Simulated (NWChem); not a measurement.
# SiS (SMILES [Si-]#[S+]): r2SCAN/jorge-DZP (density fitting with weigend coulomb fitting)

Aim: the energy change on altering one bond length of SiS at r2SCAN/jorge-DZP (density fitting with weigend coulomb fitting), from 2 runs. 

Program for the calculation: NWChem 7.3.0.

3 further runs of the same task are left out: 2 that didn't finish, 1 set aside as unsound or not needed.

**What was measured.**

NIST CCCBDB quotes, for the gas: dipole moment 1.73 D.

How close the calculation comes is told below.

### 1 The molecule

SiS: 2 atoms, total charge 0, spin state singlet. SMILES: `[Si-]#[S+]`. The bond length is the measured one.

Bond lengths: Si1–S2 1.929 Å.

### 2 Energy and gradient at r2SCAN/jorge-DZP (density fitting with weigend coulomb fitting)

Input file ssi.nw:

```
START ssi
TITLE "SSi r2SCAN"
memory total 2200 mb

GEOMETRY units angstroms
zmatrix
  Si
  S 1 r2
variables
  r2 1.929321
end
END

BASIS "ao basis" spherical bse
* library jorge-DZP
END

BASIS "cd basis" spherical
* library "weigend coulomb fitting"
END

DFT
xc r2scan
grid medium
mulliken
END

TASK dft gradient
```

On the command line:

```console
$ nwchem ssi.nw > ssi.out
```

Standard output:

```text
[...]
 Group name             C4v
[...]
          Wavefunction type:  closed shell.
          No. of atoms     :     2
          No. of electrons :    30
[...]
          Charge           :     0
          Spin multiplicity:     1
[...]
          AO basis - number of functions:    48
[...]
              XC Information
              --------------
                      r^2SCAN Method XC Functional
               r^2SCAN metaGGA Exchange Functional  1.000
                     r^2SCAN Correlation Potential  1.000
[...]
 d= 0,ls=0.0,diis     1   -687.5835863212 -7.49D+02  3.62D-02  1.80D+00     0.5
[...]
 d= 0,ls=0.0,diis    10   -687.6415339019 -5.14D-08  1.77D-06  3.97D-09     1.0
         Total DFT energy =     -687.641533901856
      One electron energy =    -1073.575620022114
           Coulomb energy =      371.001309437498
    Exchange-Corr. energy =      -46.506301508964
 Nuclear repulsion energy =       61.439078191723
[...]
      Total Density - Mulliken Population Analysis
     ---------------------------------------------
    Atom       Charge   Shell Charges
 -----------   ------   -------------------------------------------------------
    1 Si  14    13.78   0.39  0.81  0.69  0.14  1.96  1.11  0.78  5.32  0.70  1.10  0.65  0.14
    2 S   16    16.22   0.32  0.75  0.76  0.16  2.00  1.09  0.80  5.69  0.63  2.25  1.74  0.04
[...]
  wavefunction    = closed shell
[...]
                         DFT ENERGY GRADIENTS
    atom               coordinates                        gradient
                 x          y          z           x          y          z
   1 Si      0.000000   0.000000  -1.944474    0.000000   0.000000   0.017361
   2 S       0.000000   0.000000   1.701414    0.000000   0.000000  -0.017361
[...]
```

It took 2 s on 1 thread of Intel Xeon Platinum 8259CL at 2.50GHz (Skylake/Cascade Lake), shared host; peak memory 0.18 GiB.

### 3 The distorted shape, same level

Input file test.xyz:

```xyz
2
SSi gradient
Si    -0.030310     0.024748    -0.063552
S     -0.027480    -0.020636     1.843239
```

Input file test.nw:

```
start test
title "SSi gradient"
memory total 2200 mb
geometry noautoz
load test.xyz
end
basis spherical bse
Si library jorge-DZP
S library jorge-DZP
end
basis "cd basis" spherical
Si library "weigend coulomb fitting"
S library "weigend coulomb fitting"
end
dft
xc r2scan
grid medium
mulliken
print medium
end
task dft gradient
```

On the command line:

```console
$ nwchem test.nw > test.out
```

Standard output:

```text
[...]
 Group name             C4v
[...]
          Wavefunction type:  closed shell.
          No. of atoms     :     2
          No. of electrons :    30
[...]
          Charge           :     0
          Spin multiplicity:     1
[...]
          AO basis - number of functions:    48
[...]
              XC Information
              --------------
                      r^2SCAN Method XC Functional
               r^2SCAN metaGGA Exchange Functional  1.000
                     r^2SCAN Correlation Potential  1.000
[...]
 d= 0,ls=0.0,diis     1   -687.5863096854 -7.50D+02  3.43D-02  1.79D+00     0.6
[...]
 d= 0,ls=0.0,diis    10   -687.6404973254 -3.13D-08  1.62D-06  4.01D-09     1.1
         Total DFT energy =     -687.640497325419
      One electron energy =    -1074.997767565982
           Coulomb energy =      371.726578950205
    Exchange-Corr. energy =      -46.516661197672
 Nuclear repulsion energy =       62.147352488031
[...]
      Total Density - Mulliken Population Analysis
     ---------------------------------------------
    Atom       Charge   Shell Charges
 -----------   ------   -------------------------------------------------------
    1 Si  14    13.79   0.39  0.81  0.69  0.14  1.96  1.11  0.78  5.32  0.70  1.11  0.65  0.14
    2 S   16    16.21   0.32  0.75  0.76  0.16  2.00  1.09  0.79  5.69  0.63  2.26  1.73  0.04
[...]
  wavefunction    = closed shell
[...]
                         DFT ENERGY GRADIENTS
    atom               coordinates                        gradient
                 x          y          z           x          y          z
   1 Si      0.000000   0.000000  -1.922313    0.000000   0.000000   0.032776
   2 S       0.000000   0.000000   1.682024    0.000000   0.000000  -0.032776
[...]
```

Wall time 2 s (1 thread of Intel Xeon Platinum 8259CL at 2.50GHz (Skylake/Cascade Lake), shared host); peak memory 0.18 GiB.

### 4 What came out

At r2SCAN/jorge-DZP (density fitting with weigend coulomb fitting):

| quantity | value |
| --- | --- |
| first shape: total energy | -687.64153 Eh |
| first shape: dipole moment | 1.56 D |
| first shape: HOMO energy | -7.17 eV |
| first shape: LUMO energy | -3.00 eV |
| first shape: HOMO–LUMO gap | 4.17 eV |
| first shape: largest force on an atom | 0.893 eV/Å |
| distorted shape: total energy | -687.64050 Eh |
| distorted shape: dipole moment | 1.47 D |
| distorted shape: HOMO energy | -7.15 eV |
| distorted shape: LUMO energy | -2.94 eV |
| distorted shape: HOMO–LUMO gap | 4.21 eV |
| distorted shape: largest force on an atom | 1.685 eV/Å |
| energy change with the Si1–S2 bond shortened from 1.929 to 1.907 Å | 0.028 eV |

With the Si1–S2 bond shortened from 1.929 to 1.907 Å the energy rises by 0.03 eV (2.7 kJ/mol). The first shape isn't relaxed at this level, so the change isn't measured from a minimum. The largest force (first shape) is 0.89 eV/Å: the shape isn't a stationary point for this species at this level. The measured dipole moment is 1.73 D (NIST CCCBDB); the computed value is 0.17 D (10 %) too low.
